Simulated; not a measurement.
# CH2S2: single points with varied inputs, part 2 of 2

Gaussian basis; the settings change from run to run. The steps go on from the part before.

## 7. LC-wPBE/def2-TZVPP

This run has finite nuclei, relativity set to scalar.

The input, in.yaml:

```yaml
crystal:
  periodic: [false, false, false]
  atoms:
    - {symbol: S, position_ang: [-1.475662, 0.361364, 0.799527]}
    - {symbol: C, position_ang: [-0.354977, -0.409733, -0.067457]}
    - {symbol: S, position_ang: [1.243507, 0.093123, -0.457004]}
    - {symbol: H, position_ang: [-0.549347, -1.390927, -0.506283]}
    - {symbol: H, position_ang: [1.186378, 1.272672, 0.189817]}
basis:
  gaussian: {orbitals: def2-TZVPP, nuclear_model: gaussian}
hamiltonian: {xc: {name: LC-wPBE}, pseudopotentials: {relativity: scalar}}
output: {forces: true}
```

Run with:

```
$ dft run in.yaml --threads 2 --pin off --events-out ev --progress --plain --max-ram 4352MiB
```

What it wrote:

```text
Functional definition: LC-wPBE
  name "LC-wPBE"
  cite "Vydrov & Scuseria, J. Chem. Phys. 125, 234109 (2006) doi:10.1063/1.2409292"
  cite "Heyd & Scuseria, J. Chem. Phys. 120, 7274 (2004) doi:10.1063/1.1668634"
  cite "Ernzerhof & Perdew, J. Chem. Phys. 109, 3313 (1998) doi:10.1063/1.476928"
  cite "Perdew, Burke & Ernzerhof, Phys. Rev. Lett. 77, 3865 (1996) doi:10.1103/PhysRevLett.77.3865"
  parent pbe
  parameter omega = 0.4/bohr
  exchange = pbe_x_sr(omega) + exact_x_lr(omega)
  correlation = pbe_c
866 factors; their error is unknown
234 factors; integrals over basis functions are off by at most 2.1e-5 eV
mean field evaluation 1: about -22785.8096 eV, gradient 1.5e1 eV
mean field evaluation 2: about -22786.4092 eV, gradient 9.4e0 eV
mean field evaluation 4: about -22786.6208 eV, gradient 7.7e-1 eV
mean field evaluation 8: about -22786.6236 eV, gradient 7.3e-2 eV
mean field evaluation 16: about -22786.6122 eV, gradient 4.9e-5 eV
mean field -22786.61219499 eV, -837.3925528452 hartree, gradient 5.0e-5 eV, S^2 0.000000; 0 other end points of the search recorded, 0 dependent functions left out
the calculation of the forces begins
reference -22786.61219499 eV, -837.3925528454 hartree; 20, 20 occupied and 123, 123 virtual orbitals, 866 factors
Total energy: -22786.61219499 eV, -837.3925528454 hartree
Relativity: scalar
Atom 0 at    -1.475662     0.361364     0.799527 Å, force     0.498980    -0.317859    -0.372652 eV/Å
Atom 1 at    -0.354977    -0.409733    -0.067457 Å, force    -0.239240     0.243942     0.227334 eV/Å
Atom 2 at     1.243507     0.093123    -0.457004 Å, force    -0.226228     0.221586     0.209794 eV/Å
Atom 3 at    -0.549347    -1.390927    -0.506283 Å, force    -0.046069     0.083819     0.063034 eV/Å
Atom 4 at     1.186378     1.272672     0.189817 Å, force     0.012556    -0.231488    -0.127510 eV/Å
Dipole moment:     0.300920    -0.059525    -0.154817 e Å
```

Wall time 1.9 s (2 threads of Arm Neoverse V1, shared host).

Largest force 0.699 eV/Å, dipole 1.65 D.

## 8. PBE0-DH/def2-SVPD

Options: density fitting with cc-pVTZ-jkfit.

in.yaml, as its differences from that of step 7:

```diff
@@ -9,4 +9,4 @@
 basis:
-  gaussian: {orbitals: def2-TZVPP, nuclear_model: gaussian}
-hamiltonian: {xc: {name: LC-wPBE}, pseudopotentials: {relativity: scalar}}
+  gaussian: {orbitals: def2-SVPD, fitting: {mean_field: cc-pVTZ-jkfit}}
+hamiltonian: {xc: {name: PBE0-DH}}
 output: {forces: true}
```

The command is unchanged.

What it wrote:

```text
Functional definition: PBE0-DH
  name "PBE0-DH"
  cite "Brémond & Adamo, J. Chem. Phys. 135, 024106 (2011) doi:10.1063/1.3604569"
  cite "Perdew, Burke & Ernzerhof, Phys. Rev. Lett. 77, 3865 (1996) doi:10.1103/PhysRevLett.77.3865"
  parameter a = 1/2
  parameter c = 1/8
  exchange = (1 - a)*pbe_x + a*exact_x
  correlation = (1 - c)*pbe_c + c*(mp2_os + mp2_ss)
381 factors; integrals over basis functions are off by at most 3.2e-1 eV
mean field evaluation 1: about -22719.5932 eV, gradient 1.5e1 eV
mean field evaluation 2: about -22719.5916 eV, gradient 1.5e1 eV
mean field evaluation 4: about -22720.3308 eV, gradient 2.1e0 eV
mean field evaluation 8: about -22720.3461 eV, gradient 5.7e-2 eV
mean field evaluation 16: about -22720.3462 eV, gradient 5.9e-6 eV
mean field -22720.34617394 eV, -834.9573214885 hartree, gradient 1.2e-6 eV, S^2 0.000000; 0 other end points of the search recorded, 0 dependent functions left out
11 core orbitals not correlated: weight in the atoms' cores, before any rotation towards them, 1.000 or more for the frozen orbitals, at most 0.000 for the correlated occupied ones
reference -22720.34620153 eV, -834.9573225023 hartree; 9, 9 occupied and 70, 70 virtual orbitals, 381 factors
second order -14.64502594 eV of doubles, -0.00000000 eV of singles
the calculation of the forces begins
Total energy: -22722.17682977 eV, -835.0245968493 hartree
Atom 0 at    -1.475662     0.361364     0.799527 Å, force    -0.166150     0.122590     0.132817 eV/Å
Atom 1 at    -0.354977    -0.409733    -0.067457 Å, force     0.081534    -0.059536    -0.064592 eV/Å
Atom 2 at     1.243507     0.093123    -0.457004 Å, force     0.128279     0.042503    -0.030187 eV/Å
Atom 3 at    -0.549347    -1.390927    -0.506283 Å, force    -0.065150    -0.154753    -0.055208 eV/Å
Atom 4 at     1.186378     1.272672     0.189817 Å, force     0.021487     0.049196     0.017171 eV/Å
Dipole moment:     0.317924    -0.056832    -0.160364 e Å
```

It took 2.7 s on 2 threads of Arm Neoverse V1, shared host.

Largest force 0.246 eV/Å, dipole 1.73 D.

## 9. r2SCAN/6-31++G**

Set apart from the defaults: D3(BJ) dispersion, high accuracy, the search for lower states set to light.

in.yaml, as its differences from that of step 8:

```diff
@@ -9,4 +9,6 @@
 basis:
-  gaussian: {orbitals: def2-SVPD, fitting: {mean_field: cc-pVTZ-jkfit}}
-hamiltonian: {xc: {name: PBE0-DH}}
+  gaussian: {orbitals: "6-31++G**"}
+hamiltonian: {xc: {name: r2SCAN}, dispersion: d3bj}
+accuracy: high
+scf: {lower_state_search: light}
 output: {forces: true}
```

The command is unchanged.

What it wrote:

```text
Warning: the engine holds no damping parameters fitted to this dispersion correction and functional, so the run takes those fitted to r2scan beside the three-body term, which d3bj leaves out (hamiltonian.dispersion, under Limitations)
Functional definition: r2SCAN
  name "r2SCAN"
  cite "Furness, Kaplan, Ning, Perdew & Sun, J. Phys. Chem. Lett. 11, 8208 (2020) doi:10.1021/acs.jpclett.0c02405"
  cite "Furness, Kaplan, Ning, Perdew & Sun, J. Phys. Chem. Lett. 11, 9248 (2020) doi:10.1021/acs.jpclett.0c03077"
  parent r2scan
  parameter k0 = 0.174
  parameter k1 = 0.065
  parameter a1 = 4.9479
  exchange = r2scan_x(k0 = k0, k1 = k1, a1 = a1)
  correlation = r2scan_c
1528 factors; integrals over basis functions are off by at most 3.7e-9 eV
mean field evaluation 1: about -22732.0028 eV, gradient 4.4e1 eV
mean field evaluation 2: about -22718.9607 eV, gradient 7.6e1 eV
mean field evaluation 4: about -22736.4482 eV, gradient 1.0e1 eV
mean field evaluation 8: about -22736.8384 eV, gradient 3.2e-1 eV
mean field evaluation 16: about -22736.8387 eV, gradient 3.1e-5 eV
mean field -22736.83872671 eV, -835.5634116239 hartree, gradient 1.4e-8 eV, S^2 0.000000; 0 other end points of the search recorded, 0 dependent functions left out
the calculation of the forces begins
reference -22736.83872825 eV, -835.5634116804 hartree; 20, 20 occupied and 57, 57 virtual orbitals, 1528 factors
Total energy: -22736.86827936 eV, -835.5644976637 hartree
Atom 0 at    -1.475662     0.361364     0.799527 Å, force    -0.583581     0.349256     0.423749 eV/Å
Atom 1 at    -0.354977    -0.409733    -0.067457 Å, force     0.083642    -0.375573    -0.232490 eV/Å
Atom 2 at     1.243507     0.093123    -0.457004 Å, force     0.495486     0.031429    -0.186575 eV/Å
Atom 3 at    -0.549347    -1.390927    -0.506283 Å, force    -0.005852    -0.098685    -0.049889 eV/Å
Atom 4 at     1.186378     1.272672     0.189817 Å, force     0.010306     0.093572     0.045206 eV/Å
Dipole moment:     0.340163    -0.037175    -0.159091 e Å
```

Run time: 6.5 s. Hardware: 2 threads of Arm Neoverse V1, shared host.

Largest force 0.801 eV/Å, dipole 1.81 D.

## 10. SVWN5/def2-SVP

Set apart from the defaults: atoms shaken by 0.03 Å.

The input, in.yaml:

```yaml
crystal:
  periodic: [false, false, false]
  atoms:
    - {symbol: S, position_ang: [-1.534283, 0.358402, 0.836463]}
    - {symbol: C, position_ang: [-0.334053, -0.376820, -0.075488]}
    - {symbol: S, position_ang: [1.254133, 0.154361, -0.435375]}
    - {symbol: H, position_ang: [-0.574509, -1.361559, -0.495253]}
    - {symbol: H, position_ang: [1.138740, 1.292254, 0.166523]}
basis:
  gaussian: {orbitals: def2-SVP}
hamiltonian: {xc: {name: SVWN5}}
```

Launched as before.

What it wrote:

```text
Functional definition: SVWN5
  name "SVWN5"
  cite "Dirac, Proc. Camb. Phil. Soc. 26, 376 (1930) doi:10.1017/S0305004100016108"
  cite "Slater, Phys. Rev. 81, 385 (1951) doi:10.1103/PhysRev.81.385"
  cite "Vosko, Wilk & Nusair, Can. J. Phys. 58, 1200 (1980) doi:10.1139/p80-159"
  exchange = slater_x
  correlation = vwn5_c
684 factors; their error is unknown
mean field evaluation 1: about -22644.0591 eV, gradient 3.8e1 eV
mean field evaluation 2: about -22630.9285 eV, gradient 7.4e1 eV
mean field evaluation 4: about -22647.3686 eV, gradient 1.1e1 eV
mean field evaluation 8: about -22647.7727 eV, gradient 1.1e-1 eV
mean field evaluation 16: about -22647.7727 eV, gradient 1.7e-5 eV
mean field -22647.77274369 eV, -832.2902971190 hartree, gradient 1.7e-5 eV, S^2 0.000000; 0 other end points of the search recorded, 0 dependent functions left out
reference -22647.77276318 eV, -832.2902978351 hartree; 20, 20 occupied and 40, 40 virtual orbitals, 684 factors
Total energy: -22647.77276318 eV, -832.2902978351 hartree
```

Wall time 0.35 s (2 threads of Arm Neoverse V1, shared host).

## 11. All runs side by side

```csv
level,charge,multiplicity,geometry,functions,energy (eV),time
BLYP/6-31G*,0,1,relaxed,57,-22738.410,2.1 s
r2SCAN0/aug-pcseg-2,0,1,relaxed,192,-22738.555,19 s
BHLYP/pcseg-2,-1,2,relaxed,126,-22740.510,3 s
wB97/aug-cc-pVDZ,0,1,"relaxed, point charge",95,-22739.536,2.5 s
B97M-V/aug-cc-pVDZ,0,3,relaxed,95,-22732.313,14 s
LC-wPBE/def2-TZVPP,0,1,relaxed,143,-22786.612,1.9 s
PBE0-DH/def2-SVPD,0,1,relaxed,90,-22722.177,2.7 s
r2SCAN/6-31++G**,0,1,relaxed,77,-22736.868,6.5 s
SVWN5/def2-SVP,0,1,shaken,60,-22647.773,0.35 s
```

## 12. Results

This closing draws on all 2 parts.

| quantity | value |
| --- | --- |
| runs | 9 |
| quickest | SVWN5/def2-SVP, 0.35 s |
| slowest | r2SCAN0/aug-pcseg-2, 19 s |
| spread of total energies, same state and geometry | 64.4 eV |
| dipole, same state and geometry | 1.65 to 1.81 D |

r2SCAN0/aug-pcseg-2 took 54 times as long as SVWN5/def2-SVP. The jobs differ in tasks and options as well as level. The totals spread over 64 eV; they can't be compared across methods or bases. Some of these runs are scalar-relativistic and others not, which shifts the totals of all-electron atoms past neon by eV; core potentials, where a basis has them, take the core out of the total altogether. At the PBE0-D4/def2-TZVP geometry and in the same state, runs without warnings or point charges leave forces up to 1.47 eV/Å (BLYP/6-31G*). At that geometry and state the dipole changes by 10 % between the lowest and highest value.
